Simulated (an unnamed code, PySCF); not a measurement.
For rock-salt MgO, r²SCAN0 (unnamed code, plane waves, PAW) gives:

| Quantity | Value |
|---|---|
| equilibrium lattice constant a | 4.175 Å |
| bulk modulus B0 | 177 GPa |
| cohesive energy | 5.09 eV/atom |

### Question
What does CCSD(T) in PySCF (local natural orbitals with an MP2 correction, GTH pseudopotentials with an all-electron correction, Gaussian basis) give for the same quantities?

### Answer

- lattice constant a: 4.236 Å (grows by 1.5 %)
- bulk modulus: 156 GPa (drops by 12 %)
- cohesive energy: 5.24 eV/atom (increases by 0.15 eV/atom)

For comparison: lattice constant a 4.189 Å (measured, static lattice: zero-point anharmonic expansion removed; as tabulated in Mejia-Rodriguez and Trickey (2018), arXiv:1807.09216); bulk modulus 170 GPa (measured, 0 K value with the zero-point phonon effect removed; as tabulated in Mejia-Rodriguez and Trickey (2018), arXiv:1807.09216); cohesive energy 5.2 eV/atom (measured, static lattice: zero-point vibration energy added, our sources range from 5.19 to 5.27; as tabulated in Mejia-Rodriguez and Trickey (2018), arXiv:1807.09216).

Changes are worked out from the printed values. The CCSD(T) values are a composite extrapolated from small k-meshes (the coupled-cluster part from 2×2×2 and 3×3×3) and finite basis sets, so part of their distance from the measured values may come from these extrapolations rather than from CCSD(T) itself.

Unless a cell is named, each level is at its own relaxed cell (r²SCAN0 9.10, CCSD(T) 9.50 Å³/atom).

The unnamed code's density-functional and Hartree–Fock values are scalar-relativistic unless marked +SOC, with PAW data made under PBE.
